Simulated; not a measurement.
# Al2H2 (triplet): one geometry, many settings at distance Al1–H3 = 2.164 Å

What do other methods and options give for Al2H2 (triplet) at this geometry, and how long do they take?

Program: an electronic-structure code, Gaussian basis. Level of theory: the settings change from run to run. These are calculated values, not measurements.

17 further runs of the same task are left out: 15 that didn't finish, 2 set aside as unsound or not needed.

**1. The system**

The geometry derives from a PBE0/def2-TZVP stationary point (not a proven minimum). One bond is set to the value named and the two fragments are kept rigid.

4 atoms, charge 0, spin multiplicity 3.

Atoms are counted from 1 here; the program's logs count them from 0.

Bond lengths: Al1–Al2 2.545 Å, Al1–H4 1.589 Å. Angles: Al2–Al1–H4 116.8°.

**2. CCSD on UHF/6-31G**

in.yaml

```yaml
crystal:
  periodic: [false, false, false]
  atoms:
    - {symbol: Al, position_ang: [0.000000, -0.009249, -1.196292]}
    - {symbol: Al, position_ang: [0.000000, -0.009249, 1.348808]}
    - {symbol: H, position_ang: [0.000000, 1.922846, -2.170921]}
    - {symbol: H, position_ang: [0.000000, -1.427649, -1.911792]}
basis:
  gaussian: {orbitals: 6-31G}
magnetization: {spin_polarized: true, initial_magnetization: 2}
correlation: {method: ccsd, electrons: outside_noble_gas}
output: {forces: true}
```

On the command line:

```
$ dft run in.yaml --threads 1 --pin off --events-out ev --progress --plain --max-ram 2393MiB
```

Log (excerpt; [...] marks lines left out):

```text
Functional definition: HF
  name "HF"
  cite "Fock, Z. Phys. 61, 126 (1930) doi:10.1007/BF01340294"
  parent pbe
[...]
340 factors; integrals over basis functions are off by at most 1.5e-4 eV
[...]
mean field -13193.02243418 eV, -484.8346319044 hartree, gradient 4.4e-6 eV, S^2 2.029358; 13 other end points of the search recorded, 0 dependent functions left out
determinant -13193.02243418 eV, -484.8346319044 hartree, with singles and doubles -13195.43375503 eV, -484.9232463110 hartree
determinant -13192.57385757 eV, -484.8181470179 hartree, with singles and doubles -13194.75949829 eV, -484.8984678329 hartree
determinant -13191.15875429 eV, -484.7661429316 hartree, with singles and doubles -13193.46792786 eV, -484.8510034950 hartree
determinant -13190.25591985 eV, -484.7329643780 hartree, with singles and doubles -13193.01665980 eV, -484.8344196997 hartree
determinant -13190.15239036 eV, -484.7291597392 hartree, with singles and doubles -13192.22914094 eV, -484.8054789155 hartree
determinant -13189.88026507 eV, -484.7191593193 hartree, with singles and doubles -13191.75626786 eV, -484.7881011503 hartree
10 core orbitals not correlated: weight in the atoms' cores, before any rotation towards them, 1.000 or more for the frozen orbitals, at most 0.000 for the correlated occupied ones
reference -13193.02243418 eV, -484.8346319044 hartree; 5, 3 occupied and 15, 17 virtual orbitals, 340 factors
second order -1.54601388 eV of doubles, -0.00000000 eV of singles
cycle   1  -2.41070344 eV  change    6.2e-4 eV  update   1.4e-3
[...]
cycle  13  -2.41012801 eV  change    8.3e-8 eV  update   1.6e-7
[...]
Total energy: -13195.43256219 eV, -484.9232024752 hartree
Atom 0 at     0.000000    -0.009249    -1.196292 Å, force    -0.000000     2.353090    -1.016146 eV/Å
Atom 1 at     0.000000    -0.009249     1.348808 Å, force    -0.000000     0.056301     0.335798 eV/Å
Atom 2 at     0.000000     1.922846    -2.170921 Å, force    -0.000000    -2.001368     1.000099 eV/Å
Atom 3 at     0.000000    -1.427649    -1.911792 Å, force     0.000000    -0.408022    -0.319751 eV/Å
Dipole moment:    -0.000000    -0.148533     0.423344 e Å
```

Wall time 1.6 s (1 thread of Intel Xeon 6975P-C, shared host).

From the report: ⟨S²⟩ of the determinant 2.029 (pure triplet: 2.00); correlation -2.4101 eV; T1 0.044; largest double amplitude 0.09.

**3. CCSD on UHF/6-31G**

Edit in.yaml of step 2 so:

```diff
@@ -11,2 +11 @@
 correlation: {method: ccsd, electrons: outside_noble_gas}
-output: {forces: true}
```

The command is unchanged.

Log (excerpt; [...] marks lines left out):

```text
Functional definition: HF
  name "HF"
  cite "Fock, Z. Phys. 61, 126 (1930) doi:10.1007/BF01340294"
  parent pbe
[...]
340 factors; integrals over basis functions are off by at most 1.5e-4 eV
[...]
mean field -13193.02243418 eV, -484.8346319044 hartree, gradient 4.4e-6 eV, S^2 2.029358; 13 other end points of the search recorded, 0 dependent functions left out
determinant -13193.02243418 eV, -484.8346319044 hartree, with singles and doubles -13195.43375503 eV, -484.9232463110 hartree
determinant -13192.57385757 eV, -484.8181470179 hartree, with singles and doubles -13194.75949829 eV, -484.8984678329 hartree
determinant -13191.15875429 eV, -484.7661429316 hartree, with singles and doubles -13193.46792786 eV, -484.8510034950 hartree
determinant -13190.25591985 eV, -484.7329643780 hartree, with singles and doubles -13193.01665980 eV, -484.8344196997 hartree
determinant -13190.15239036 eV, -484.7291597392 hartree, with singles and doubles -13192.22914094 eV, -484.8054789155 hartree
determinant -13189.88026507 eV, -484.7191593193 hartree, with singles and doubles -13191.75626786 eV, -484.7881011503 hartree
10 core orbitals not correlated: weight in the atoms' cores, before any rotation towards them, 1.000 or more for the frozen orbitals, at most 0.000 for the correlated occupied ones
reference -13193.02243418 eV, -484.8346319044 hartree; 5, 3 occupied and 15, 17 virtual orbitals, 340 factors
second order -1.54601388 eV of doubles, -0.00000000 eV of singles
cycle   1  -2.41070345 eV  change    6.2e-4 eV  update   1.4e-3
[...]
cycle   9  -2.41012887 eV  change    7.3e-6 eV  update   3.8e-6
Total energy: -13195.43256305 eV, -484.9232025066 hartree
```

Run time: 1.3 s. Hardware: 1 thread of Intel Xeon 6975P-C, shared host.

From the report: ⟨S²⟩ of the determinant 2.029 (pure triplet: 2.00); correlation -2.4101 eV; T1 0.044; largest double amplitude 0.09.

**4. CCSDT(Q)/B on UHF/6-31G**

Edit in.yaml of step 3 so:

```diff
@@ -10,2 +10,3 @@
 magnetization: {spin_polarized: true, initial_magnetization: 2}
-correlation: {method: ccsd, electrons: outside_noble_gas}
+correlation: {method: ccsdt_q_b, electrons: outside_noble_gas, diis_vectors: 2}
+scf: {lower_state_search: full}
```

The command is unchanged.

Log (excerpt; [...] marks lines left out):

```text
Functional definition: HF
  name "HF"
  cite "Fock, Z. Phys. 61, 126 (1930) doi:10.1007/BF01340294"
  parent pbe
[...]
610 factors; integrals over basis functions are off by at most 1.4e-7 eV
[...]
mean field -13193.02251908 eV, -484.8346350245 hartree, gradient 4.7e-6 eV, S^2 2.029362; 17 other end points of the search recorded, 0 dependent functions left out
determinant -13193.02251908 eV, -484.8346350245 hartree, with singles and doubles -13195.43383961 eV, -484.9232494194 hartree
determinant -13192.57391968 eV, -484.8181493003 hartree, with singles and doubles -13194.75955780 eV, -484.8984700199 hartree
determinant -13191.15886093 eV, -484.7661468506 hartree, with singles and doubles -13193.46800178 eV, -484.8510062114 hartree
determinant -13190.25597029 eV, -484.7329662315 hartree, with singles and doubles -13193.01675604 eV, -484.8344232364 hartree
determinant -13190.15250077 eV, -484.7291637967 hartree, with singles and doubles -13192.22922910 eV, -484.8054821552 hartree
determinant -13189.88036392 eV, -484.7191629519 hartree, with singles and doubles -13191.75636476 eV, -484.7881047112 hartree
10 core orbitals not correlated: weight in the atoms' cores, before any rotation towards them, 1.000 or more for the frozen orbitals, at most 0.000 for the correlated occupied ones
reference -13193.02251908 eV, -484.8346350245 hartree; 5, 3 occupied and 15, 17 virtual orbitals, 610 factors
second order -1.54603522 eV of doubles, -0.00000000 eV of singles
cycle   1  -2.01002514 eV  change   -4.6e-1 eV  update   8.8e-2
[...]
cycle  28  -2.51273705 eV  change   -2.7e-7 eV  update   7.1e-7
perturbative correction -0.00423289 eV, -0.0001555558 hartree
Total energy: -13195.53948902 eV, -484.9271319636 hartree
```

Wall time 3.6 s (1 thread of Intel Xeon 6975P-C, shared host).

From the report: ⟨S²⟩ of the determinant 2.029 (pure triplet: 2.00); correlation -2.5170 eV; T1 0.049; largest double amplitude 0.09.

**5. BCCD(T)/STO-3G**

Edit in.yaml of step 4 so:

```diff
@@ -8,5 +8,5 @@
 basis:
-  gaussian: {orbitals: 6-31G}
+  gaussian: {orbitals: STO-3G}
 magnetization: {spin_polarized: true, initial_magnetization: 2}
-correlation: {method: ccsdt_q_b, electrons: outside_noble_gas, diis_vectors: 2}
-scf: {lower_state_search: full}
+hamiltonian: {xc: {name: PBE}}
+correlation: {method: bccd_t, electrons: outside_noble_gas}
```

Same command.

Log (excerpt; [...] marks lines left out):

```text
Functional definition: PBE
  name "PBE"
  cite "Perdew, Burke & Ernzerhof, Phys. Rev. Lett. 77, 3865 (1996) doi:10.1103/PhysRevLett.77.3865"
  parent pbe
[...]
209 factors; integrals over basis functions are off by at most 1.2e-4 eV
[...]
mean field -13051.47089350 eV, -479.6327087313 hartree, gradient 2.3e-6 eV, S^2 2.002675; 7 other end points of the search recorded, 0 dependent functions left out
10 core orbitals not correlated: weight in the atoms' cores, before any rotation towards them, 0.999 or more for the frozen orbitals, at most 0.000 for the correlated occupied ones
reference -13030.51216844 eV, -478.8624897917 hartree; 5, 3 occupied and 5, 7 virtual orbitals, 209 factors
second order -1.97314356 eV of doubles, -0.25046859 eV of singles
cycle   1  -2.58396626 eV  change   -6.6e-1 eV  update   9.8e-2
[...]
cycle  15  -3.11784550 eV  change   -7.4e-7 eV  update   3.6e-6
perturbative correction -0.07797765 eV, -0.0028656259 hartree
WARN: these amplitudes may be one of several solutions (largest doubles amplitude 0.09, level shift 2.40 eV)
Total energy: -13033.70799159 eV, -478.9799341265 hartree
```

It took 1.5 s on 1 thread of Intel Xeon 6975P-C, shared host.

From the report: ⟨S²⟩ of the determinant 2.003 (pure triplet: 2.00); correlation -3.1958 eV; largest double amplitude 0.09. The report flags that the cluster equations may have other roots.

**6. CCSD(T)/6-31G**

in.yaml

```yaml
crystal:
  periodic: [false, false, false]
  atoms:
    - {symbol: Al, position_ang: [0.000000, -0.009249, -1.196292]}
    - {symbol: Al, position_ang: [0.000000, -0.009249, 1.348808]}
    - {symbol: H, position_ang: [0.000000, 1.922846, -2.170921]}
    - {symbol: H, position_ang: [0.000000, -1.427649, -1.911792]}
basis:
  gaussian: {orbitals: 6-31G}
magnetization: {spin_polarized: false, initial_magnetization: 2}
hamiltonian: {xc: {name: B3LYP}}
correlation: {method: ccsd_t, electrons: outside_noble_gas}
accuracy: high
output: {forces: true}
```

Launched as before.

Log (excerpt; [...] marks lines left out):

```text
Functional definition: B3LYP
  name "B3LYP"
  cite "Stephens, Devlin, Chabalowski & Frisch, J. Phys. Chem. 98, 11623 (1994) doi:10.1021/j100096a001"
  cite "Becke, Phys. Rev. A 38, 3098 (1988) doi:10.1103/PhysRevA.38.3098"
  cite "Lee, Yang & Parr, Phys. Rev. B 37, 785 (1988) doi:10.1103/PhysRevB.37.785"
  cite "Vosko, Wilk & Nusair, Can. J. Phys. 58, 1200 (1980) doi:10.1139/p80-159"
[...]
658 factors; integrals over basis functions are off by at most 3.7e-9 eV
[...]
mean field -13222.79734741 eV, -485.9288397835 hartree, gradient 4.9e-8 eV, S^2 2.000000; 3 other end points of the search recorded, 0 dependent functions left out
[...]
10 core orbitals not correlated: weight in the atoms' cores, before any rotation towards them, 1.000 or more for the frozen orbitals, at most 0.000 for the correlated occupied ones
reference -13192.55513760 eV, -484.8174590716 hartree; 5, 3 occupied and 15, 17 virtual orbitals, 658 factors
second order -1.84814379 eV of doubles, -0.21447681 eV of singles
cycle   1  -2.51608959 eV  change   -4.6e-1 eV  update   8.0e-2
[...]
cycle  29  -2.79786966 eV  change   9.7e-11 eV  update  5.3e-10
perturbative correction -0.07208291 eV, -0.0026489980 hartree
[...]
Total energy: -13195.42509017 eV, -484.9229278832 hartree
Atom 0 at     0.000000    -0.009249    -1.196292 Å, force    -0.000000     2.318766    -0.995141 eV/Å
Atom 1 at     0.000000    -0.009249     1.348808 Å, force    -0.000000     0.056639     0.359210 eV/Å
Atom 2 at     0.000000     1.922846    -2.170921 Å, force     0.000000    -1.940810     0.969612 eV/Å
Atom 3 at     0.000000    -1.427649    -1.911792 Å, force     0.000000    -0.434595    -0.333680 eV/Å
Dipole moment:    -0.000000    -0.143245     0.424072 e Å
```

Run time: 7 s. Hardware: 1 thread of Intel Xeon 6975P-C, shared host.

From the report: correlation -2.8700 eV; T1 0.029; largest double amplitude 0.08. The orbitals are Kohn-Sham ones, so correlation energy and T1 don't compare with those on Hartree-Fock orbitals.

**7. The runs in one table**

Where basis and cores are those of an earlier FCI/6-31G run (-13195.5414 eV), and the state is the same kind, the miss against it is given. † marks a result that the program doubts.

```csv
level,correlated,functions,energy (eV),from FCI (meV),time
CCSD on UHF/6-31G,outside noble gas,30,-13195.4326,108.8,1.6 s
CCSD on UHF/6-31G,outside noble gas,30,-13195.4326,108.8,1.3 s
CCSDT(Q)/B on UHF/6-31G,outside noble gas,30,-13195.5395,1.9,3.6 s
BCCD(T)/STO-3G (on PBE orbitals) †,outside noble gas,20,-13033.7080,,1.5 s
CCSD(T)/6-31G (on B3LYP orbitals),outside noble gas,30,-13195.4251,116.3,7 s
```

**8. What came out**

| quantity | value |
| --- | --- |
| runs | 5 |
| quickest | CCSD on UHF/6-31G, 1.3 s |
| slowest | CCSD(T)/6-31G (on B3LYP orbitals), 7 s |

**Reading.** Total energies in different bases, with other cores or another treatment of relativity can't be set against each other. CCSD(T)/6-31G (on B3LYP orbitals) took 5 times as long as CCSD on UHF/6-31G; the jobs differ in more than the method. Among the correlated runs with a miss given, it spans +2 to +116 meV. Cores frozen from Kohn-Sham orbitals shift the total energy.
